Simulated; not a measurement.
# BS+ (triplet): one geometry, many settings at distance B1–S2 = 3.723 Å

What do other methods and options give for BS+ (triplet) at this geometry, and how long do they take?

Method: the settings change from run to run; program: unnamed code, Gaussian basis.

16 further runs of the same task are left out: 13 that didn't finish, 3 set aside as unsound or not needed.

## Step 1: The geometry

The geometry derives from a PBE0/def2-TZVP stationary point (not a proven minimum). One bond is set to the value named and the two fragments are kept rigid.

2 atoms, charge 1, spin multiplicity 3.

Atoms are counted from 1 here; the program's logs count them from 0.

No contacts short enough for the rule that draws bonds.

Geometry (Å):

```
B     0.00000    0.00000    0.00000
S     0.00000    0.00000    3.72300
```

## Step 2: CCSD on ROHF/6-31G

in.yaml reads:

```yaml
crystal:
  periodic: [false, false, false]
  atoms:
    - {symbol: B, position_ang: [0.000000, 0.000000, 0.000000]}
    - {symbol: S, position_ang: [0.000000, 0.000000, 3.723000]}
basis:
  gaussian: {orbitals: 6-31G}
total_charge: 1
magnetization: {spin_polarized: false, initial_magnetization: 2}
correlation: {method: ccsd, electrons: valence}
```

On the command line:

```bash
dft run in.yaml --threads 1 --pin off --events-out ev --progress --plain --max-ram 2393MiB
```

Standard output (excerpt; [...] marks lines left out):

```text
Functional definition: HF
  name "HF"
  cite "Fock, Z. Phys. 61, 126 (1930) doi:10.1007/BF01340294"
  parent pbe
[...]
266 factors; integrals over basis functions are off by at most 2.2e-4 eV
[...]
mean field -11475.47218453 eV, -421.7158244269 hartree, gradient 1.3e-6 eV, S^2 2.000000; 9 other end points of the search recorded, 0 dependent functions left out
[...]
determinant -11475.47218453 eV, -421.7158244269 hartree, with singles and doubles -11477.76107956 eV, -421.7999397680 hartree
determinant -11475.16104658 eV, -421.7043903182 hartree, with singles and doubles -11477.39459373 eV, -421.7864716621 hartree
determinant -11475.47218453 eV, -421.7158244269 hartree, with singles and doubles -11477.76165592 eV, -421.7999609488 hartree
determinant -11475.16104658 eV, -421.7043903182 hartree, with singles and doubles -11477.39441189 eV, -421.7864649798 hartree
6 core orbitals not correlated: weight in the atoms' cores, before any rotation towards them, 1.000 or more for the frozen orbitals, at most 0.000 for the correlated occupied ones
reference -11475.47218453 eV, -421.7158244269 hartree; 5, 3 occupied and 11, 13 virtual orbitals, 266 factors
second order -1.33323165 eV of doubles, -0.01023469 eV of singles
cycle   1  -2.28947081 eV  change    5.8e-7 eV  update   5.4e-6
Total energy: -11477.76165534 eV, -421.7999609275 hartree
```

Wall time 0.96 s (1 thread of Intel Xeon Platinum 8259CL at 2.50GHz, shared host).

From the report: correlation -2.2895 eV; T1 0.030; largest double amplitude 0.16.

## Step 3: CCSD(T) on UHF/6-31G

in.yaml, as its differences from that of step 2:

```diff
@@ -8,3 +8,4 @@
 total_charge: 1
-magnetization: {spin_polarized: false, initial_magnetization: 2}
-correlation: {method: ccsd, electrons: valence}
+magnetization: {spin_polarized: true, initial_magnetization: 2}
+correlation: {method: ccsd_t, electrons: valence}
+accuracy: high
```

The command is unchanged.

Standard output (excerpt; [...] marks lines left out):

```text
Functional definition: HF
  name "HF"
  cite "Fock, Z. Phys. 61, 126 (1930) doi:10.1007/BF01340294"
  parent pbe
[...]
434 factors; integrals over basis functions are off by at most 4.0e-9 eV
[...]
mean field -11475.50732876 eV, -421.7171159536 hartree, gradient 1.3e-8 eV, S^2 2.038524; 17 other end points of the search recorded, 0 dependent functions left out
determinant -11475.50732876 eV, -421.7171159536 hartree, with singles and doubles -11477.75594797 eV, -421.7997511854 hartree
determinant -11475.17281054 eV, -421.7048226358 hartree, with singles and doubles -11477.39453912 eV, -421.7864696553 hartree
determinant -11472.55894754 eV, -421.6087649424 hartree, with singles and doubles -11473.92837829 eV, -421.6590905944 hartree
determinant -11472.37359853 eV, -421.6019534920 hartree, with singles and doubles -11474.42153775 eV, -421.6772138702 hartree
determinant -11472.35730102 eV, -421.6013545693 hartree, with singles and doubles -11474.01405644 eV, -421.6622392081 hartree
determinant -11472.31020991 eV, -421.5996240032 hartree, with singles and doubles -11474.06179695 eV, -421.6639936395 hartree
determinant -11475.50732876 eV, -421.7171159536 hartree, with singles and doubles -11477.75971650 eV, -421.7998896763 hartree
determinant -11475.17281054 eV, -421.7048226358 hartree, with singles and doubles -11477.39460033 eV, -421.7864719046 hartree
6 core orbitals not correlated: weight in the atoms' cores, before any rotation towards them, 1.000 or more for the frozen orbitals, at most 0.000 for the correlated occupied ones
reference -11475.50732876 eV, -421.7171159536 hartree; 5, 3 occupied and 11, 13 virtual orbitals, 434 factors
second order -1.32270429 eV of doubles, -0.00000000 eV of singles
cycle   1  -2.25238971 eV  change   -2.0e-6 eV  update   2.3e-6
[...]
cycle  19  -2.25239170 eV  change   3.4e-10 eV  update  2.9e-10
perturbative correction -0.01474812 eV, -0.0005419833 hartree
Total energy: -11477.77446858 eV, -421.8004318052 hartree
```

Wall time 3.5 s (1 thread of Intel Xeon Platinum 8259CL at 2.50GHz, shared host).

From the report: ⟨S²⟩ of the determinant 2.039 (pure triplet: 2.00); correlation -2.2671 eV; T1 0.022; largest double amplitude 0.16.

## Step 4: CCSD(T)/aug-cc-pVDZ

in.yaml reads:

```yaml
crystal:
  periodic: [false, false, false]
  atoms:
    - {symbol: B, position_ang: [0.000000, 0.000000, 0.000000]}
    - {symbol: S, position_ang: [0.000000, 0.000000, 3.723000]}
basis:
  gaussian: {orbitals: aug-cc-pVDZ}
total_charge: 1
magnetization: {spin_polarized: false, initial_magnetization: 2}
hamiltonian: {xc: {name: PBE0}}
correlation: {method: ccsd_t, electrons: outside_noble_gas, diis_vectors: 4}
```

Same command.

Standard output (excerpt; [...] marks lines left out):

```text
Functional definition: PBE0
  name "PBE0"
  cite "Adamo & Barone, J. Chem. Phys. 110, 6158 (1999) doi:10.1063/1.478522"
  cite "Perdew, Burke & Ernzerhof, Phys. Rev. Lett. 77, 3865 (1996) doi:10.1103/PhysRevLett.77.3865"
  parent pbe
[...]
510 factors; integrals over basis functions are off by at most 3.9e-4 eV
[...]
mean field -11491.18133466 eV, -422.2931250462 hartree, gradient 3.0e-7 eV, S^2 2.000000; 2 other end points of the search recorded, 0 dependent functions left out
[...]
6 core orbitals not correlated: weight in the atoms' cores, before any rotation towards them, 1.000 or more for the frozen orbitals, at most 0.000 for the correlated occupied ones
reference -11475.78986688 eV, -421.7274990382 hartree; 5, 3 occupied and 39, 41 virtual orbitals, 510 factors
second order -3.71673613 eV of doubles, -0.35250578 eV of singles
cycle   1  -4.54964171 eV  change   -5.0e-1 eV  update   1.4e-1
[...]
cycle  15  -5.13995420 eV  change    2.9e-6 eV  update   4.7e-6
perturbative correction -0.09864711 eV, -0.0036252144 hartree
Total energy: -11481.02846819 eV, -421.9200140853 hartree
```

It took 4.3 s on 1 thread of Intel Xeon Platinum 8259CL at 2.50GHz, shared host.

From the report: correlation -5.2386 eV; T1 0.051; largest double amplitude 0.14. The orbitals are Kohn-Sham ones, so correlation energy and T1 don't compare with those on Hartree-Fock orbitals.

## Step 5: BCCD(T) on UHF/def2-mTZVP

in.yaml reads:

```yaml
crystal:
  periodic: [false, false, false]
  atoms:
    - {symbol: B, position_ang: [0.000000, 0.000000, 0.000000]}
    - {symbol: S, position_ang: [0.000000, 0.000000, 3.723000]}
basis:
  gaussian: {orbitals: def2-mTZVP}
total_charge: 1
magnetization: {spin_polarized: true, initial_magnetization: 2}
correlation: {method: bccd_t, electrons: outside_noble_gas, diis_vectors: 1}
scf: {lower_state_search: off}
```

Same command.

Standard output (excerpt; [...] marks lines left out):

```text
Functional definition: HF
  name "HF"
  cite "Fock, Z. Phys. 61, 126 (1930) doi:10.1007/BF01340294"
  parent pbe
[...]
365 factors; integrals over basis functions are off by at most 4.5e-4 eV
[...]
mean field -11476.35255542 eV, -421.7481774606 hartree, gradient 3.4e-6 eV, S^2 2.031645; 0 other end points of the search recorded, 0 dependent functions left out
6 core orbitals not correlated: weight in the atoms' cores, before any rotation towards them, 1.000 or more for the frozen orbitals, at most 0.000 for the correlated occupied ones
reference -11476.35255542 eV, -421.7481774606 hartree; 5, 3 occupied and 30, 32 virtual orbitals, 365 factors
second order -3.30000366 eV of doubles, -0.00000000 eV of singles
cycle   1  -4.02620280 eV  change   -7.3e-1 eV  update   8.6e-2
[...]
cycle  35  -4.49013682 eV  change    2.1e-6 eV  update   9.9e-6
perturbative correction -0.06436271 eV, -0.0023652859 hartree
Total energy: -11480.90705495 eV, -421.9155522311 hartree
Checks for a lower state left out: stability, starts, cluster_reference, orbital_swaps, neighbouring_geometries, increment
```

Wall time 1.6 s (1 thread of Intel Xeon Platinum 8259CL at 2.50GHz, shared host).

From the report: ⟨S²⟩ of the determinant 2.032 (pure triplet: 2.00); correlation -4.5545 eV; largest double amplitude 0.15.

## Step 6: MP2 on ROHF/def2-SVP

in.yaml reads:

```yaml
crystal:
  periodic: [false, false, false]
  atoms:
    - {symbol: B, position_ang: [0.000000, 0.000000, 0.000000]}
    - {symbol: S, position_ang: [0.000000, 0.000000, 3.723000]}
basis:
  gaussian: {orbitals: def2-SVP, point_charges: [{charge: -0.50, position_ang: [4.769, -0.786, 0.109]}]}
total_charge: 1
magnetization: {spin_polarized: false, initial_magnetization: 2}
correlation: {method: mp2, electrons: outside_noble_gas}
scf: {lower_state_search: light}
output: {forces: true}
```

Launched as before.

Standard output (excerpt; [...] marks lines left out):

```text
Functional definition: HF
  name "HF"
  cite "Fock, Z. Phys. 61, 126 (1930) doi:10.1007/BF01340294"
  parent pbe
[...]
304 factors; integrals over basis functions are off by at most 3.0e-4 eV
[...]
mean field -11473.21227689 eV, -421.6327743531 hartree, gradient 2.5e-6 eV, S^2 2.000000; 9 other end points of the search recorded, 0 dependent functions left out
[...]
6 core orbitals not correlated: weight in the atoms' cores, before any rotation towards them, 1.000 or more for the frozen orbitals, at most 0.000 for the correlated occupied ones
reference -11473.21227689 eV, -421.6327743531 hartree; 5, 3 occupied and 21, 23 virtual orbitals, 304 factors
second order -3.23127973 eV of doubles, -0.07872017 eV of singles
[...]
Total energy: -11476.52227679 eV, -421.7544146059 hartree
Atom 0 at     0.000000     0.000000     0.000000 Å, force     0.272622    -0.044932     0.486798 eV/Å
Atom 1 at     0.000000     0.000000     3.723000 Å, force     0.017380    -0.002865    -0.493738 eV/Å
Dipole moment:     0.046442    -0.007654    -2.417243 e Å
```

Run time: 1.5 s. Hardware: 1 thread of Intel Xeon Platinum 8259CL at 2.50GHz, shared host.

## Step 7: MP2 on ROHF/def2-mTZVP

in.yaml reads:

```yaml
crystal:
  periodic: [false, false, false]
  atoms:
    - {symbol: B, position_ang: [0.000000, 0.000000, 0.000000]}
    - {symbol: S, position_ang: [0.000000, 0.000000, 3.723000]}
basis:
  gaussian: {orbitals: def2-mTZVP}
total_charge: 1
magnetization: {spin_polarized: false, initial_magnetization: 2}
correlation: {method: mp2, electrons: all}
```

Same command.

Standard output:

```text
Functional definition: HF
  name "HF"
  cite "Fock, Z. Phys. 61, 126 (1930) doi:10.1007/BF01340294"
  parent pbe
  exchange = exact_x
  correlation = 0
365 factors; integrals over basis functions are off by at most 4.5e-4 eV
mean field evaluation 1: about -11475.7182 eV, gradient 1.1e1 eV
mean field evaluation 2: about -11475.7202 eV, gradient 1.1e1 eV
mean field evaluation 4: about -11476.2110 eV, gradient 8.8e-1 eV
mean field evaluation 8: about -11476.2248 eV, gradient 1.6e-3 eV
mean field evaluation 16: about -11475.8942 eV, gradient 1.1e-1 eV
mean field evaluation 32: about -11476.2185 eV, gradient 5.3e-1 eV
mean field -11476.22478975 eV, -421.7434821589 hartree, gradient 8.3e-7 eV, S^2 2.000000; 7 other end points of the search recorded, 0 dependent functions left out
mean field evaluation 64: about -11476.3526 eV, gradient 1.8e-4 eV
mean field evaluation 96: about -11476.0019 eV, gradient 6.4e-3 eV
reference -11476.22478975 eV, -421.7434821589 hartree; 11, 9 occupied and 30, 32 virtual orbitals, 365 factors
second order -4.51209902 eV of doubles, -0.08273364 eV of singles
Total energy: -11480.81962242 eV, -421.9123391448 hartree
```

It took 1.3 s on 1 thread of Intel Xeon Platinum 8259CL at 2.50GHz, shared host.

## Step 8: BCCD(T) on UHF/6-31G*

in.yaml reads:

```yaml
crystal:
  periodic: [false, false, false]
  atoms:
    - {symbol: B, position_ang: [0.000000, 0.000000, 0.000000]}
    - {symbol: S, position_ang: [0.000000, 0.000000, 3.723000]}
basis:
  gaussian: {orbitals: "6-31G*"}
total_charge: 1
magnetization: {spin_polarized: true, initial_magnetization: 2}
hamiltonian: {pseudopotentials: {relativity: none}}
correlation: {method: bccd_t, electrons: all}
```

Launched as before.

Standard output (excerpt; [...] marks lines left out):

```text
Functional definition: HF
  name "HF"
  cite "Fock, Z. Phys. 61, 126 (1930) doi:10.1007/BF01340294"
  parent pbe
[...]
305 factors; integrals over basis functions are off by at most 5.6e-4 eV
[...]
mean field -11475.64513609 eV, -421.7221802795 hartree, gradient 2.2e-6 eV, S^2 2.026437; 16 other end points of the search recorded, 0 dependent functions left out
determinant -11475.64513609 eV, -421.7221802795 hartree, with singles and doubles -11480.23929625 eV, -421.8910125516 hartree
determinant -11475.30049659 eV, -421.7095150116 hartree, with singles and doubles -11479.85893759 eV, -421.8770346287 hartree
determinant -11473.09102693 eV, -421.6283184991 hartree, with singles and doubles -11477.40207575 eV, -421.7867466212 hartree
determinant -11472.91001630 eV, -421.6216664812 hartree, with singles and doubles -11477.15038006 eV, -421.7774969751 hartree
determinant -11472.88043383 eV, -421.6205793454 hartree, with singles and doubles -11476.85234651 eV, -421.7665444444 hartree
determinant -11472.84696008 eV, -421.6193492080 hartree, with singles and doubles -11477.17270183 eV, -421.7783172851 hartree
determinant -11475.64513609 eV, -421.7221802795 hartree, with singles and doubles -11480.24064901 eV, -421.8910622645 hartree
determinant -11475.30049659 eV, -421.7095150116 hartree, with singles and doubles -11479.86013687 eV, -421.8770787014 hartree
reference -11475.64513609 eV, -421.7221802795 hartree; 11, 9 occupied and 23, 25 virtual orbitals, 305 factors
second order -3.45693854 eV of doubles, -0.00000000 eV of singles
cycle   1  -4.59621694 eV  change   -7.0e-4 eV  update   4.5e-3
[...]
cycle  11  -4.59144596 eV  change    9.7e-6 eV  update   8.3e-6
perturbative correction -0.07018270 eV, -0.0025791668 hartree
Total energy: -11480.30676475 eV, -421.8934919730 hartree
```

Wall time 10 s (1 thread of Intel Xeon Platinum 8259CL at 2.50GHz, shared host).

From the report: ⟨S²⟩ of the determinant 2.026 (pure triplet: 2.00); correlation -4.6616 eV; largest double amplitude 0.15.

## Step 9: MRCISD+Q(relaxed)(4,5)/6-31G

in.yaml reads:

```yaml
crystal:
  periodic: [false, false, false]
  atoms:
    - {symbol: B, position_ang: [0.000000, 0.000000, 0.000000]}
    - {symbol: S, position_ang: [0.000000, 0.000000, 3.723000]}
basis:
  gaussian: {orbitals: 6-31G}
total_charge: 1
magnetization: {spin_polarized: false, initial_magnetization: 2}
correlation: {method: fic_mrcisd_q_relaxed, electrons: all, active_space: {window: {electrons: 4, orbitals: 5}}}
```

The command is unchanged.

Standard output (excerpt; [...] marks lines left out):

```text
Functional definition: HF
  name "HF"
  cite "Fock, Z. Phys. 61, 126 (1930) doi:10.1007/BF01340294"
  parent pbe
[...]
266 factors; integrals over basis functions are off by at most 2.2e-4 eV
[...]
mean field -11475.47218453 eV, -421.7158244269 hartree, gradient 1.3e-6 eV, S^2 2.000000; 9 other end points of the search recorded, 0 dependent functions left out
reference -11475.47218453 eV, -421.7158244269 hartree; 11, 9 occupied and 11, 13 virtual orbitals, 266 factors
state -11476.59224776 eV, -421.7569859914 hartree
contracted CI cycle   1: correlation 0.00000000 eV, 0.0000000000 hartree, residual 8.70e0 eV
contracted CI cycle   2: correlation -1.05144154 eV, -0.0386397638 hartree, residual 2.94e0 eV
contracted CI cycle   3: correlation -1.18483342 eV, -0.0435418250 hartree, residual 1.23e0 eV
contracted CI cycle   4: correlation -1.22294205 eV, -0.0449422913 hartree, residual 8.13e-1 eV
contracted CI cycle   5: correlation -1.23121231 eV, -0.0452462178 hartree, residual 2.24e-1 eV
contracted CI cycle   6: correlation -1.23197357 eV, -0.0452741935 hartree, residual 8.12e-2 eV
contracted CI cycle   7: correlation -1.23209442 eV, -0.0452786348 hartree, residual 3.52e-2 eV
contracted CI cycle   8: correlation -1.23212323 eV, -0.0452796935 hartree, residual 2.00e-2 eV
contracted CI cycle   9: correlation -1.23213062 eV, -0.0452799653 hartree, residual 8.44e-3 eV
contracted CI cycle  10: correlation -1.23213210 eV, -0.0452800195 hartree, residual 3.62e-3 eV
contracted CI cycle  11: correlation -1.23213242 eV, -0.0452800312 hartree, residual 2.10e-3 eV
contracted CI cycle  12: correlation -1.23213252 eV, -0.0452800349 hartree, residual 9.46e-4 eV
state -11476.59224776 eV, -421.7569859914 hartree; corrected -11477.89038707 eV, -421.8046917314 hartree
Total energy: -11477.89038707 eV, -421.8046917314 hartree
```

It took 1.7 s on 1 thread of Intel Xeon Platinum 8259CL at 2.50GHz, shared host.

From the report: 24 determinants; active occupations 1.87, 1.00, 1.00, 0.07, 0.07.

## Step 10: CCSD(T) on UHF/6-31G

in.yaml reads:

```yaml
crystal:
  periodic: [false, false, false]
  atoms:
    - {symbol: B, position_ang: [0.000000, 0.000000, 0.000000]}
    - {symbol: S, position_ang: [0.000000, 0.000000, 3.723000]}
basis:
  gaussian: {orbitals: 6-31G, point_charges: [{charge: -1.00, position_ang: [3.091, 0.112, -0.273]}]}
total_charge: 1
magnetization: {spin_polarized: true, initial_magnetization: 2}
correlation: {method: ccsd_t, electrons: outside_noble_gas}
output: {forces: true}
```

Same command.

Standard output (excerpt; [...] marks lines left out):

```text
Functional definition: HF
  name "HF"
  cite "Fock, Z. Phys. 61, 126 (1930) doi:10.1007/BF01340294"
  parent pbe
[...]
266 factors; integrals over basis functions are off by at most 2.2e-4 eV
[...]
mean field -11480.15222770 eV, -421.8878128411 hartree, gradient 2.4e-6 eV, S^2 2.010567; 17 other end points of the search recorded, 0 dependent functions left out
determinant -11480.15222770 eV, -421.8878128411 hartree, with singles and doubles -11482.34958602 eV, -421.9685642700 hartree
determinant -11479.92755283 eV, -421.8795561921 hartree, with singles and doubles -11482.11179154 eV, -421.9598254842 hartree
determinant -11479.88229648 eV, -421.8778930521 hartree, with singles and doubles -11482.06533459 eV, -421.9581182228 hartree
determinant -11477.09020934 eV, -421.7752857420 hartree, with singles and doubles -11478.49284475 eV, -421.8268316428 hartree
[...]
determinant -11479.88229648 eV, -421.8778930521 hartree, with singles and doubles -11482.06230013 eV, -421.9580067085 hartree
6 core orbitals not correlated: weight in the atoms' cores, before any rotation towards them, 1.000 or more for the frozen orbitals, at most 0.000 for the correlated occupied ones
reference -11480.15222770 eV, -421.8878128411 hartree; 5, 3 occupied and 11, 13 virtual orbitals, 266 factors
second order -1.29357834 eV of doubles, -0.00000000 eV of singles
cycle   1  -2.19675944 eV  change   -5.0e-6 eV  update   6.5e-6
[...]
cycle  13  -2.19676265 eV  change    4.5e-8 eV  update   8.3e-8
perturbative correction -0.00873087 eV, -0.0003208535 hartree
[...]
Total energy: -11482.35772121 eV, -421.9688632330 hartree
Atom 0 at     0.000000     0.000000     0.000000 Å, force     1.514495     0.054877     0.097015 eV/Å
Atom 1 at     0.000000     0.000000     3.723000 Å, force     0.021924     0.000794    -0.259119 eV/Å
Dipole moment:     0.143191     0.005188    -2.662506 e Å
```

Run time: 3 s. Hardware: 1 thread of Intel Xeon Platinum 8259CL at 2.50GHz, shared host.

From the report: ⟨S²⟩ of the determinant 2.011 (pure triplet: 2.00); correlation -2.2055 eV; T1 0.014; largest double amplitude 0.16.

## Step 11: All runs side by side

Where basis and cores are those of an earlier FCI/6-31G run (-11477.7804 eV), and the state is the same kind, the miss against it is given.

| level | correlated | functions | energy (eV) | from FCI (meV) | time |
| --- | --- | --- | --- | --- | --- |
| CCSD on ROHF/6-31G | valence | 22 | -11477.7617 | 18.7 | 0.96 s |
| CCSD(T) on UHF/6-31G | valence | 22 | -11477.7745 | 5.9 | 3.5 s |
| CCSD(T)/aug-cc-pVDZ (on PBE0 orbitals) | outside noble gas | 50 | -11481.0285 |  | 4.3 s |
| BCCD(T) on UHF/def2-mTZVP | outside noble gas | 41 | -11480.9071 |  | 1.6 s |
| MP2 on ROHF/def2-SVP (beside a point charge) | outside noble gas | 32 | -11476.5223 |  | 1.5 s |
| MP2 on ROHF/def2-mTZVP | all | 41 | -11480.8196 |  | 1.3 s |
| BCCD(T) on UHF/6-31G* | all | 34 | -11480.3068 |  | 10 s |
| MRCISD+Q(relaxed)(4,5)/6-31G | all | 22 | -11477.8904 |  | 1.7 s |
| CCSD(T) on UHF/6-31G (beside a point charge) | outside noble gas | 22 | -11482.3577 |  | 3 s |

## Step 12: Summary of results

| quantity | value |
| --- | --- |
| runs | 9 |
| quickest | CCSD on ROHF/6-31G, 0.96 s |
| slowest | BCCD(T) on UHF/6-31G*, 10 s |

In words: Total energies in different bases, with other cores or another treatment of relativity can't be set against each other. BCCD(T) on UHF/6-31G* took 10 times as long as CCSD on ROHF/6-31G; the jobs differ in more than the method. Among the correlated runs with a miss given, it spans +6 to +19 meV.
